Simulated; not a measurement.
C2H4F2, singlet: a relaxation.

in.yaml

```yaml
crystal:
  periodic: [false, false, false]
  atoms:
    - {symbol: F, position_ang: [-0.788641, -1.366232, -0.674307]}
    - {symbol: C, position_ang: [-0.297934, 0.166874, -0.591607]}
    - {symbol: F, position_ang: [0.468188, 0.400882, -1.632949]}
    - {symbol: H, position_ang: [-1.286711, 0.648299, -0.686110]}
    - {symbol: C, position_ang: [0.398008, 0.110040, 0.720000]}
    - {symbol: H, position_ang: [1.476588, 0.254730, 0.687297]}
    - {symbol: H, position_ang: [-0.104628, 0.649306, 1.531901]}
    - {symbol: H, position_ang: [0.135131, -0.863899, 0.645774]}
basis:
  gaussian: {orbitals: def2-TZVP}
hamiltonian: {xc: pbe0, dispersion: d4}
relax: {f_tol: 0.005, max_steps: 200}
```

Command:

```bash
dft run in.yaml --threads 2 --pin off --events-out ev --progress --plain --max-ram 4352MiB
```

The run's output:

```
Functional definition: PBE0
  name "PBE0"
  cite "Adamo & Barone, J. Chem. Phys. 110, 6158 (1999) doi:10.1063/1.478522"
  cite "Perdew, Burke & Ernzerhof, Phys. Rev. Lett. 77, 3865 (1996) doi:10.1103/PhysRevLett.77.3865"
  parent pbe
  parameter a = 0.25
  parameter kappa = 0.804
  parameter beta = 0.06672455060314922
  exchange = (1 - a)*pbe_x(kappa = kappa, mu = beta*pi^2/3) + a*exact_x
  correlation = pbe_c(beta = beta)
848 factors; their error is unknown
mean field evaluation 1: about -7562.3847 eV, gradient 4.9e1 eV
mean field evaluation 2: about -7561.7668 eV, gradient 5.3e1 eV
mean field evaluation 4: about -7567.0048 eV, gradient 2.8e0 eV
mean field evaluation 8: about -7567.0179 eV, gradient 3.7e-2 eV
mean field evaluation 16: about -7567.0283 eV, gradient 6.1e-5 eV
mean field -7567.02830635 eV, -278.0831611425 hartree, gradient 6.1e-5 eV, S^2 0.000000; 0 other end points of the search recorded, 0 dependent functions left out
the calculation of the forces begins
reference -7567.02832702 eV, -278.0831619021 hartree; 17, 17 occupied and 131, 131 virtual orbitals, 848 factors
relax step   1: F+E_penalty+E_count = -7567.10319596 eV  Δ(F+E_penalty+E_count) = +0.000e0 eV  max|allowed force component| = 3.820e0 eV/Å  Δτ_max = 0.0000 Å  (27 SCF iters, accepted)
relax step   2: F+E_penalty+E_count = -7567.95742547 eV  Δ(F+E_penalty+E_count) = -8.542e-1 eV  max|allowed force component| = 2.445e0 eV/Å  Δτ_max = 0.1909 Å  (30 SCF iters, accepted)
relax step   3: F+E_penalty+E_count = -7568.43284885 eV  Δ(F+E_penalty+E_count) = -4.754e-1 eV  max|allowed force component| = 2.453e0 eV/Å  Δτ_max = 0.1915 Å  (34 SCF iters, accepted)
relax step   4: F+E_penalty+E_count = -7568.60853231 eV  Δ(F+E_penalty+E_count) = -1.757e-1 eV  max|allowed force component| = 9.423e-1 eV/Å  Δτ_max = 0.1907 Å  (29 SCF iters, accepted)
relax step   5: F+E_penalty+E_count = -7568.63780148 eV  Δ(F+E_penalty+E_count) = -2.927e-2 eV  max|allowed force component| = 1.764e-1 eV/Å  Δτ_max = 0.0451 Å  (31 SCF iters, accepted)
relax step   6: F+E_penalty+E_count = -7568.65012721 eV  Δ(F+E_penalty+E_count) = -1.233e-2 eV  max|allowed force component| = 6.349e-1 eV/Å  Δτ_max = 0.2000 Å  (35 SCF iters, accepted)
relax step   7: F+E_penalty+E_count = -7568.67939890 eV  Δ(F+E_penalty+E_count) = -2.927e-2 eV  max|allowed force component| = 4.150e-1 eV/Å  Δτ_max = 0.0358 Å  (31 SCF iters, accepted)
relax step   8: F+E_penalty+E_count = -7568.75339131 eV  Δ(F+E_penalty+E_count) = -7.399e-2 eV  max|allowed force component| = 2.578e-1 eV/Å  Δτ_max = 0.2000 Å  (36 SCF iters, accepted)
relax step   9: F+E_penalty+E_count = -7568.77286700 eV  Δ(F+E_penalty+E_count) = -1.948e-2 eV  max|allowed force component| = 2.422e-2 eV/Å  Δτ_max = 0.1193 Å  (28 SCF iters, accepted)
relax step  10: F+E_penalty+E_count = -7568.76974413 eV  Δ(F+E_penalty+E_count) = +3.123e-3 eV  max|allowed force component| = 4.188e-1 eV/Å  Δτ_max = 0.0460 Å  (29 SCF iters, rejected (line search))
relax step  11: F+E_penalty+E_count = -7568.77380292 eV  Δ(F+E_penalty+E_count) = -9.359e-4 eV  max|allowed force component| = 4.355e-3 eV/Å  Δτ_max = 0.0230 Å  (29 SCF iters, accepted)
relax step  12: F+E_penalty+E_count = -7568.77392862 eV  Δ(F+E_penalty+E_count) = -1.257e-4 eV  max|allowed force component| = 4.324e-3 eV/Å  Δτ_max = 0.0123 Å  (30 SCF iters, accepted)
Total energy: -7568.77394980 eV, -278.1473123560 hartree
Atom 0 at    -1.261191    -0.951579    -0.696926 Å, force     0.001279     0.001483    -0.001284 eV/Å
Atom 1 at    -0.350257     0.056173    -0.619529 Å, force    -0.000681    -0.000219    -0.000994 eV/Å
Atom 2 at     0.533978    -0.127746    -1.637230 Å, force    -0.002621     0.000158     0.001632 eV/Å
Atom 3 at    -0.881260     0.994673    -0.811018 Å, force     0.000902    -0.002024    -0.000271 eV/Å
Atom 4 at     0.358815     0.015229     0.698450 Å, force     0.002681    -0.000773     0.002400 eV/Å
Atom 5 at     1.098790     0.815004     0.745758 Å, force    -0.001828    -0.002651     0.000671 eV/Å
Atom 6 at    -0.358812     0.145545     1.509286 Å, force     0.002228    -0.000298    -0.002089 eV/Å
Atom 7 at     0.859939    -0.947299     0.811208 Å, force    -0.001961     0.004324    -0.000064 eV/Å
Dipole moment:     0.049669     0.289836     0.348821 e Å

[the SCF lines of later steps are left out]
```

Hardware: 2 CPU threads of an Arm Neoverse N1, shared host. Wall time about 50 s.
